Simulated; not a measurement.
# BSiNH (quartet): correlated methods under varied settings at a displaced geometry (v2)

Aim: run BSiNH (quartet) at one geometry under a spread of methods and options, and see what each costs and gives.

Program: an electronic-structure code, Gaussian basis. Level of theory: the settings change from run to run. These are calculated values, not measurements.

20 further runs of the same task are left out: 9 that didn't finish, 11 set aside as unsound or not needed.

## (1) What is computed

The geometry is a PBE0/def2-TZVP stationary point (not a proven minimum) with its atoms shifted at random (size 0.100 Å).

4 atoms, charge 0, spin multiplicity 4.

Atoms are counted from 1 here; the program's logs count them from 0.

Bond lengths: N1–B2 1.358 Å, N1–Si3 1.764 Å, B2–Si3 2.077 Å, B2–H4 1.145 Å. Angles: B2–N1–Si3 82.3°, N1–B2–Si3 57.3°, N1–B2–H4 146.6°, Si3–B2–H4 150.8°, N1–Si3–B2 40.4°.

## (2) MP2 on UHF/cc-pVDZ

in.yaml

```yaml
crystal:
  periodic: [false, false, false]
  atoms:
    - {symbol: N, position_ang: [0.079136, -0.747467, 0.660925]}
    - {symbol: B, position_ang: [-0.085739, 0.494675, 1.184905]}
    - {symbol: Si, position_ang: [-0.009118, 0.139987, -0.860625]}
    - {symbol: H, position_ang: [0.073990, 1.180644, 2.087116]}
basis:
  gaussian: {orbitals: cc-pVDZ}
magnetization: {spin_polarized: true, initial_magnetization: 3}
correlation: {method: mp2, electrons: valence}
```

Command:

```
dft run in.yaml --threads 1 --pin off --events-out ev --progress --plain --max-ram 2393MiB
```

What it wrote:

```text
Functional definition: HF
  name "HF"
  cite "Fock, Z. Phys. 61, 126 (1930) doi:10.1007/BF01340294"
  parent pbe
  exchange = exact_x
  correlation = 0
496 factors; integrals over basis functions are off by at most 6.3e-4 eV
mean field evaluation 1: about -10024.0670 eV, gradient 2.2e1 eV
mean field evaluation 2: about -10024.2025 eV, gradient 2.2e1 eV
mean field evaluation 4: about -10027.3862 eV, gradient 3.1e0 eV
mean field evaluation 8: about -10027.7310 eV, gradient 3.9e-1 eV
mean field evaluation 16: about -10027.7560 eV, gradient 3.0e-6 eV
mean field evaluation 32: about -10027.7456 eV, gradient 4.4e-1 eV
mean field -10027.75598479 eV, -368.5132353840 hartree, gradient 6.0e-6 eV, S^2 3.817336; 4 other end points of the search recorded, 0 dependent functions left out
7 core orbitals not correlated: weight in the atoms' cores, before any rotation towards them, 1.000 or more for the frozen orbitals, at most 0.000 for the correlated occupied ones
reference -10027.75598479 eV, -368.5132353840 hartree; 8, 5 occupied and 36, 39 virtual orbitals, 496 factors
second order -7.74402993 eV of doubles, -0.00000000 eV of singles
Total energy: -10035.50001472 eV, -368.7978232347 hartree
```

It took 0.75 s on 1 thread of Arm Neoverse V2, shared host.

From the report: ⟨S²⟩ of the determinant 3.817 (pure quartet: 3.75).

## (3) CCSD(T) on UHF/def2-SVP

in.yaml: that of step 2 with these lines changed.

```diff
@@ -8,4 +8,5 @@
 basis:
-  gaussian: {orbitals: cc-pVDZ}
+  gaussian: {orbitals: def2-SVP, fitting: {mean_field: def2-universal-jkfit}}
 magnetization: {spin_polarized: true, initial_magnetization: 3}
-correlation: {method: mp2, electrons: valence}
+correlation: {method: ccsd_t, electrons: outside_noble_gas}
+scf: {omitted_lower_state_checks: [cluster_reference]}
```

Launched as before.

What it wrote (excerpt; [...] marks lines left out):

```text
Functional definition: HF
  name "HF"
  cite "Fock, Z. Phys. 61, 126 (1930) doi:10.1007/BF01340294"
  parent pbe
[...]
298 factors; integrals over basis functions are off by at most 2.1e-1 eV
[...]
mean field -10023.32978580 eV, -368.3505755711 hartree, gradient 1.3e-6 eV, S^2 3.819774; 3 other end points of the search recorded, 0 dependent functions left out
7 core orbitals not correlated: weight in the atoms' cores, before any rotation towards them, 1.000 or more for the frozen orbitals, at most 0.000 for the correlated occupied ones
reference -10023.32978580 eV, -368.3505755711 hartree; 8, 5 occupied and 36, 39 virtual orbitals, 298 factors
second order -7.74186076 eV of doubles, -0.00000000 eV of singles
cycle   1  -7.93534659 eV  change   -1.9e-1 eV  update   1.0e-1
[...]
cycle  14  -8.42246099 eV  change    1.3e-5 eV  update   7.9e-6
perturbative correction -0.40541439 eV, -0.0148987039 hartree
Total energy: -10032.15766118 eV, -368.6749940077 hartree
Checks for a lower state left out: cluster_reference
```

Run time: 1.6 s. Hardware: 1 thread of Arm Neoverse V2, shared host.

From the report: ⟨S²⟩ of the determinant 3.820 (pure quartet: 3.75); correlation -8.8279 eV; T1 0.035; largest double amplitude 0.06.

## (4) CCSD/6-31G

in.yaml

```yaml
crystal:
  periodic: [false, false, false]
  atoms:
    - {symbol: N, position_ang: [0.079136, -0.747467, 0.660925]}
    - {symbol: B, position_ang: [-0.085739, 0.494675, 1.184905]}
    - {symbol: Si, position_ang: [-0.009118, 0.139987, -0.860625]}
    - {symbol: H, position_ang: [0.073990, 1.180644, 2.087116]}
basis:
  gaussian: {orbitals: 6-31G}
magnetization: {spin_polarized: false, initial_magnetization: 3}
hamiltonian: {xc: {name: r2SCAN}}
correlation: {method: ccsd, electrons: valence}
scf: {lower_state_search: full}
```

Same command.

What it wrote (excerpt; [...] marks lines left out):

```text
Functional definition: r2SCAN
  name "r2SCAN"
  cite "Furness, Kaplan, Ning, Perdew & Sun, J. Phys. Chem. Lett. 11, 8208 (2020) doi:10.1021/acs.jpclett.0c02405"
  cite "Furness, Kaplan, Ning, Perdew & Sun, J. Phys. Chem. Lett. 11, 9248 (2020) doi:10.1021/acs.jpclett.0c03077"
  parent r2scan
[...]
430 factors; integrals over basis functions are off by at most 2.1e-4 eV
[...]
mean field -10051.42063918 eV, -369.3828953921 hartree, gradient 1.6e-6 eV, S^2 3.750000; 7 other end points of the search recorded, 0 dependent functions left out
[...]
7 core orbitals not correlated: weight in the atoms' cores, before any rotation towards them, 1.000 or more for the frozen orbitals, at most 0.000 for the correlated occupied ones
reference -10024.58662562 eV, -368.3967635828 hartree; 8, 5 occupied and 18, 21 virtual orbitals, 430 factors
second order -5.83991008 eV of doubles, -0.35884448 eV of singles
cycle   1  -5.71801074 eV  change    4.7e-1 eV  update   1.1e-1
[...]
cycle  12  -6.13767030 eV  change    8.1e-6 eV  update   1.3e-5
Total energy: -10030.72429593 eV, -368.6223188062 hartree
```

Run time: 12 s. Hardware: 1 thread of Arm Neoverse V2, shared host.

From the report: correlation -6.1377 eV; T1 0.022; largest double amplitude 0.07. The orbitals are Kohn-Sham ones, so correlation energy and T1 don't compare with those on Hartree-Fock orbitals.

## (5) CCSDT(Q)/B on ROHF/6-31G

in.yaml: that of step 4 with these lines changed.

```diff
@@ -10,4 +10,4 @@
 magnetization: {spin_polarized: false, initial_magnetization: 3}
-hamiltonian: {xc: {name: r2SCAN}}
-correlation: {method: ccsd, electrons: valence}
-scf: {lower_state_search: full}
+correlation: {method: ccsdt_q_b, electrons: valence}
+scf: {omitted_lower_state_checks: [cluster_reference]}
+output: {forces: true}
```

Same command.

What it wrote (excerpt; [...] marks lines left out):

```text
Functional definition: HF
  name "HF"
  cite "Fock, Z. Phys. 61, 126 (1930) doi:10.1007/BF01340294"
  parent pbe
[...]
743 factors; integrals over basis functions are off by at most 1.0e-7 eV
[...]
mean field -10024.98436985 eV, -368.4113804136 hartree, gradient 9.7e-6 eV, S^2 3.750000; 7 other end points of the search recorded, 0 dependent functions left out
7 core orbitals not correlated: weight in the atoms' cores, before any rotation towards them, 1.000 or more for the frozen orbitals, at most 0.000 for the correlated occupied ones
reference -10024.98436985 eV, -368.4113804136 hartree; 8, 5 occupied and 18, 21 virtual orbitals, 743 factors
second order -5.31705418 eV of doubles, -0.11447812 eV of singles
cycle   1  -5.39809274 eV  change    3.7e-2 eV  update   1.2e-1
[...]
cycle  23  -6.11451861 eV  change    6.6e-7 eV  update   4.0e-7
perturbative correction -0.02427287 eV, -0.0008920115 hartree
[...]
Total energy: -10031.12316133 eV, -368.6369768395 hartree
Atom 0 at     0.079136    -0.747467     0.660925 Å, force     0.023839    -1.830581     2.655683 eV/Å
Atom 1 at    -0.085739     0.494675     1.184905 Å, force     0.322670    -0.524111     0.251139 eV/Å
Atom 2 at    -0.009118     0.139987    -0.860625 Å, force    -0.208745     1.496483    -3.810187 eV/Å
Atom 3 at     0.073990     1.180644     2.087116 Å, force    -0.137764     0.858209     0.903364 eV/Å
Dipole moment:    -0.022582     0.339612    -0.150163 e Å
Checks for a lower state left out: cluster_reference
```

It took 84 s on 1 thread of Arm Neoverse V2, shared host; peak memory 1 GiB.

From the report: correlation -6.1388 eV; T1 0.032; largest double amplitude 0.08.

## (6) The runs in one table

Where basis and cores are those of an earlier UCCSDT(Q)/cc-pVDZ run (-10036.6651 eV), and the state is the same kind, the miss against it is given.

```csv
level,correlated,functions,energy (eV),from UCCSDT(Q) (meV),time
MP2 on UHF/cc-pVDZ,valence,51,-10035.5000,1165.1,0.75 s
CCSD(T) on UHF/def2-SVP,outside noble gas,51,-10032.1577,,1.6 s
CCSD/6-31G (on r2SCAN orbitals),valence,33,-10030.7243,,12 s
CCSDT(Q)/B on ROHF/6-31G,valence,33,-10031.1232,,84 s
```

## (7) Outcome

```
quantity                           value
    runs                               4
quickest      MP2 on UHF/cc-pVDZ, 0.75 s
 slowest  CCSDT(Q)/B on ROHF/6-31G, 84 s
```

What this shows: Total energies in different bases, with other cores or another treatment of relativity can't be set against each other. CCSDT(Q)/B on ROHF/6-31G took 112 times as long as MP2 on UHF/cc-pVDZ; the jobs differ in more than the method.
